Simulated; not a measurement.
# C2HSi (doublet): correlated methods under varied settings, part 2 of 2

Gaussian basis; the settings change from run to run. The steps go on from the part before.

### 4 CASSCF(1,5)/6-31G

in.yaml reads:

```yaml
crystal:
  periodic: [false, false, false]
  atoms:
    - {symbol: C, position_ang: [-0.012455, -0.277117, 1.755797]}
    - {symbol: Si, position_ang: [-0.004451, 0.227208, 0.018184]}
    - {symbol: C, position_ang: [0.039031, -0.233056, -1.577710]}
    - {symbol: H, position_ang: [-0.192654, -0.251725, -2.628772]}
basis:
  gaussian: {orbitals: 6-31G}
magnetization: {spin_polarized: false, initial_magnetization: 1}
correlation: {active_space: {window: {electrons: 1, orbitals: 5}, states: [{multiplicity: 2, weights: [0.5, 1, 1]}]}}
output: {forces: true}
```

Launch:

```console
> dft run in.yaml --threads 1 --pin off --events-out ev --progress --plain --max-ram 2393MiB
```

What it wrote:

```text
Functional definition: HF
  name "HF"
  cite "Fock, Z. Phys. 61, 126 (1930) doi:10.1007/BF01340294"
  parent pbe
  exchange = exact_x
  correlation = 0
724 factors; integrals over basis functions are off by at most 9.7e-8 eV
mean field evaluation 1: about -9924.8916 eV, gradient 2.3e1 eV
mean field evaluation 2: about -9924.8955 eV, gradient 2.3e1 eV
mean field evaluation 4: about -9927.1554 eV, gradient 6.0e0 eV
mean field evaluation 8: about -9927.7508 eV, gradient 5.0e-1 eV
mean field evaluation 16: about -9927.7755 eV, gradient 1.3e-1 eV
mean field evaluation 32: about -9927.7461 eV, gradient 3.1e-1 eV
mean field evaluation 64: about -9927.2936 eV, gradient 4.9e-1 eV
mean field evaluation 96: about -9927.3010 eV, gradient 6.5e-2 eV
mean field evaluation 128: about -9927.3010 eV, gradient 1.5e-2 eV
mean field -9927.79873000 eV, -364.8398740239 hartree, gradient 5.2e-6 eV, S^2 0.750000; 9 other end points of the search recorded, 0 dependent functions left out
reference -9927.79873000 eV, -364.8398740239 hartree; 14, 13 occupied and 19, 20 virtual orbitals, 724 factors
state -9927.28409043 eV, -364.8209613684 hartree
state -9927.22411554 eV, -364.8187573320 hartree
state -9923.67236706 eV, -364.6882329828 hartree
the calculation of the forces begins
Total energy: -9925.81541113 eV, -364.7669883996 hartree
Atom 0 at    -0.012455    -0.277117     1.755797 Å, force     0.041110    -1.134408     2.427712 eV/Å
Atom 1 at    -0.004451     0.227208     0.018184 Å, force     0.166257     1.226750    -3.112257 eV/Å
Atom 2 at     0.039031    -0.233056    -1.577710 Å, force    -0.660940     0.171716     0.318977 eV/Å
Atom 3 at    -0.192654    -0.251725    -2.628772 Å, force     0.453573    -0.264058     0.365569 eV/Å
Dipole moment:    -0.041406    -0.024969    -0.161692 e Å
```

Wall time 2.6 s (1 thread of Arm Neoverse V1, shared host).

From the report: 5 determinants; active occupations (of the averaged states) 0.40, 0.40, 0.20, 0.00, 0.00.

### 5 BCCD/cc-pVDZ

Edit in.yaml of step 4 so:

```diff
@@ -8,5 +8,5 @@
 basis:
-  gaussian: {orbitals: 6-31G}
+  gaussian: {orbitals: cc-pVDZ}
 magnetization: {spin_polarized: false, initial_magnetization: 1}
-correlation: {active_space: {window: {electrons: 1, orbitals: 5}, states: [{multiplicity: 2, weights: [0.5, 1, 1]}]}}
-output: {forces: true}
+hamiltonian: {xc: {name: r2SCAN}}
+correlation: {method: bccd, electrons: outside_noble_gas}
```

Same command.

What it wrote:

```text
Functional definition: r2SCAN
  name "r2SCAN"
  cite "Furness, Kaplan, Ning, Perdew & Sun, J. Phys. Chem. Lett. 11, 8208 (2020) doi:10.1021/acs.jpclett.0c02405"
  cite "Furness, Kaplan, Ning, Perdew & Sun, J. Phys. Chem. Lett. 11, 9248 (2020) doi:10.1021/acs.jpclett.0c03077"
  parent r2scan
  parameter k0 = 0.174
  parameter k1 = 0.065
  parameter a1 = 4.9479
  exchange = r2scan_x(k0 = k0, k1 = k1, a1 = a1)
  correlation = r2scan_c
495 factors; integrals over basis functions are off by at most 7.5e-4 eV
mean field evaluation 1: about -9944.4171 eV, gradient 6.2e1 eV
mean field evaluation 2: about -9944.4148 eV, gradient 6.2e1 eV
mean field evaluation 4: about -9947.1019 eV, gradient 5.1e1 eV
mean field evaluation 8: about -9956.6088 eV, gradient 4.7e0 eV
mean field evaluation 16: about -9956.7453 eV, gradient 1.0e-1 eV
mean field evaluation 32: about -9956.6523 eV, gradient 2.2e0 eV
mean field evaluation 64: about -9928.1613 eV, gradient 7.3e1 eV
mean field -9956.74605139 eV, -365.9036684638 hartree, gradient 1.3e-6 eV, S^2 0.750000; 4 other end points of the search recorded, 0 dependent functions left out
mean field evaluation 96: about -9931.4994 eV, gradient 1.4e0 eV
unrestricted determinant -9931.57559031 eV, -364.9786710803 hartree, S^2 2.4060
7 core orbitals not correlated: weight in the atoms' cores, before any rotation towards them, 1.000 or more for the frozen orbitals, at most 0.000 for the correlated occupied ones
reference -9928.65818332 eV, -364.8714583509 hartree; 7, 6 occupied and 37, 38 virtual orbitals, 495 factors
second order -11.07399835 eV of doubles, -0.72004602 eV of singles
cycle   1  -9.78450506 eV  change     1.1e0 eV  update   2.2e-1
cycle   2  -10.52694449 eV  change   -7.4e-1 eV  update   1.4e-1
cycle   3  -10.69557484 eV  change   -1.7e-1 eV  update   4.6e-2
cycle   4  -10.80784246 eV  change   -1.1e-1 eV  update   2.4e-2
cycle   5  -10.83890575 eV  change   -3.1e-2 eV  update   1.4e-2
cycle   6  -10.84579994 eV  change   -6.9e-3 eV  update   8.8e-3
cycle   7  -10.83998408 eV  change    5.8e-3 eV  update   6.2e-3
cycle   8  -10.84583430 eV  change   -5.9e-3 eV  update   4.6e-3
cycle   9  -10.84695537 eV  change   -1.1e-3 eV  update   3.4e-3
cycle  10  -10.84558085 eV  change    1.4e-3 eV  update   2.8e-3
cycle  11  -10.84622412 eV  change   -6.4e-4 eV  update   2.5e-3
cycle  12  -10.84648245 eV  change   -2.6e-4 eV  update   2.5e-3
cycle  13  -10.84560855 eV  change    8.7e-4 eV  update   2.5e-3
cycle  14  -10.84542085 eV  change    1.9e-4 eV  update   2.5e-3
cycle  15  -10.84442854 eV  change    9.9e-4 eV  update   2.4e-3
cycle  16  -10.84689942 eV  change   -2.5e-3 eV  update   2.2e-3
cycle  17  -10.84206811 eV  change    4.8e-3 eV  update   2.0e-3
cycle  18  -10.85135824 eV  change   -9.3e-3 eV  update   1.8e-3
cycle  19  -10.84542906 eV  change    5.9e-3 eV  update   2.1e-3
cycle  20  -10.84067871 eV  change    4.8e-3 eV  update   1.6e-3
cycle  21  -10.84218908 eV  change   -1.5e-3 eV  update   1.3e-3
cycle  22  -10.84038636 eV  change    1.8e-3 eV  update   1.3e-3
cycle  23  -10.83797774 eV  change    2.4e-3 eV  update   1.3e-3
cycle  24  -10.84510189 eV  change   -7.1e-3 eV  update   1.2e-3
cycle  25  -10.84601595 eV  change   -9.1e-4 eV  update   1.2e-3
cycle  26  -10.84235862 eV  change    3.7e-3 eV  update   1.1e-3
cycle  27  -10.84140621 eV  change    9.5e-4 eV  update   9.4e-4
cycle  28  -10.84249512 eV  change   -1.1e-3 eV  update   8.9e-4
cycle  29  -10.84278849 eV  change   -2.9e-4 eV  update   8.5e-4
cycle  30  -10.84258167 eV  change    2.1e-4 eV  update   7.9e-4
cycle  31  -10.84313471 eV  change   -5.5e-4 eV  update   7.6e-4
cycle  32  -10.84235178 eV  change    7.8e-4 eV  update   7.2e-4
cycle  33  -10.84649492 eV  change   -4.1e-3 eV  update   6.4e-4
cycle  34  -10.84597410 eV  change    5.2e-4 eV  update   6.8e-4
cycle  35  -10.84288581 eV  change    3.1e-3 eV  update   5.9e-4
cycle  36  -10.84491042 eV  change   -2.0e-3 eV  update   4.3e-4
cycle  37  -10.84560444 eV  change   -6.9e-4 eV  update   3.8e-4
cycle  38  -10.84196021 eV  change    3.6e-3 eV  update   3.3e-4
cycle  39  -10.84303154 eV  change   -1.1e-3 eV  update   2.8e-4
cycle  40  -10.84478500 eV  change   -1.8e-3 eV  update   1.9e-4
cycle  41  -10.84459231 eV  change    1.9e-4 eV  update   1.7e-4
cycle  42  -10.84351498 eV  change    1.1e-3 eV  update   1.4e-4
cycle  43  -10.84391536 eV  change   -4.0e-4 eV  update   1.2e-4
cycle  44  -10.84414141 eV  change   -2.3e-4 eV  update   9.5e-5
cycle  45  -10.84387291 eV  change    2.7e-4 eV  update   9.0e-5
cycle  46  -10.84395400 eV  change   -8.1e-5 eV  update   8.1e-5
cycle  47  -10.84402335 eV  change   -6.9e-5 eV  update   7.0e-5
cycle  48  -10.84398353 eV  change    4.0e-5 eV  update   6.2e-5
cycle  49  -10.84404446 eV  change   -6.1e-5 eV  update   4.9e-5
cycle  50  -10.84403801 eV  change    6.4e-6 eV  update   4.2e-5
cycle  51  -10.84405844 eV  change   -2.0e-5 eV  update   3.7e-5
cycle  52  -10.84406202 eV  change   -3.6e-6 eV  update   3.1e-5
cycle  53  -10.84405548 eV  change    6.5e-6 eV  update   2.4e-5
cycle  54  -10.84406013 eV  change   -4.6e-6 eV  update   1.9e-5
cycle  55  -10.84407163 eV  change   -1.2e-5 eV  update   1.6e-5
cycle  56  -10.84406803 eV  change    3.6e-6 eV  update   1.3e-5
WARN: the results are in doubt because among natural orbitals full CI differs from the method by -0.308 eV
Total energy: -9939.50225135 eV, -365.2699705006 hartree
In doubt: among natural orbitals full CI differs from the method by -0.308 eV
```

Run time: 15 s. Hardware: 1 thread of Arm Neoverse V1, shared host.

From the report: correlation -10.8441 eV; largest double amplitude 0.17. The program marks this result as in doubt; its last lines say why.

### 6 CISDT/STO-3G

Edit in.yaml of step 5 so:

```diff
@@ -8,5 +8,6 @@
 basis:
-  gaussian: {orbitals: cc-pVDZ}
+  gaussian: {orbitals: STO-3G}
 magnetization: {spin_polarized: false, initial_magnetization: 1}
-hamiltonian: {xc: {name: r2SCAN}}
-correlation: {method: bccd, electrons: outside_noble_gas}
+hamiltonian: {pseudopotentials: {relativity: scalar}}
+correlation: {active_space: {ras: {orbitals: [6, 1, 6], electrons: 13, max_holes: 3, max_particles: 3}, fixed_orbitals: true}}
+accuracy: high
```

Launched as before.

What it wrote:

```text
Functional definition: HF
  name "HF"
  cite "Fock, Z. Phys. 61, 126 (1930) doi:10.1007/BF01340294"
  parent pbe
  exchange = exact_x
  correlation = 0
351 factors; integrals over basis functions are off by at most 6.3e-9 eV
mean field evaluation 1: about -9822.9901 eV, gradient 1.5e1 eV
mean field evaluation 2: about -9823.0048 eV, gradient 1.5e1 eV
mean field evaluation 4: about -9824.4591 eV, gradient 5.9e0 eV
mean field evaluation 8: about -9824.8695 eV, gradient 5.8e-1 eV
mean field evaluation 16: about -9824.9683 eV, gradient 2.8e-1 eV
mean field evaluation 32: about -9824.9979 eV, gradient 4.9e-2 eV
mean field evaluation 64: about -9824.1788 eV, gradient 1.7e-3 eV
mean field evaluation 96: about -9824.8425 eV, gradient 7.0e-1 eV
mean field -9824.99797390 eV, -361.0620159181 hartree, gradient 1.4e-8 eV, S^2 0.750000; 7 other end points of the search recorded, 0 dependent functions left out
reference -9824.99797390 eV, -361.0620159181 hartree; 14, 13 occupied and 6, 7 virtual orbitals, 351 factors
state -9830.80922491 eV, -361.2755754537 hartree
Total energy: -9830.80922491 eV, -361.2755754537 hartree
Relativity: scalar
```

It took 2.4 s on 1 thread of Arm Neoverse V1, shared host.

From the report: 42,039 determinants.

### 7 All runs side by side

 † marks a result that the program doubts.

```tsv
level	correlated	functions	energy (eV)	time
BCCD on UHF/6-31G †	outside noble gas	33	-9934.6718	12 s
CASSCF(5,4)/STO-3G		20	-9813.1112	1.2 s
CASSCF(1,5)/6-31G (mean of several states)		33	-9925.8154	2.6 s
BCCD/cc-pVDZ (on r2SCAN orbitals) †	outside noble gas	51	-9939.5023	15 s
CISDT/STO-3G (relativity set)	outside noble gas	20	-9830.8092	2.4 s
```

### 8 Results

This closing draws on all 2 parts.

| quantity | value |
| --- | --- |
| runs | 5 |
| quickest | CASSCF(5,4)/STO-3G, 1.2 s |
| slowest | BCCD/cc-pVDZ (on r2SCAN orbitals) †, 15 s |

**Reading.** Total energies in different bases, with other cores or another treatment of relativity can't be set against each other. BCCD/cc-pVDZ (on r2SCAN orbitals) † took 12 times as long as CASSCF(5,4)/STO-3G; the jobs differ in more than the method.
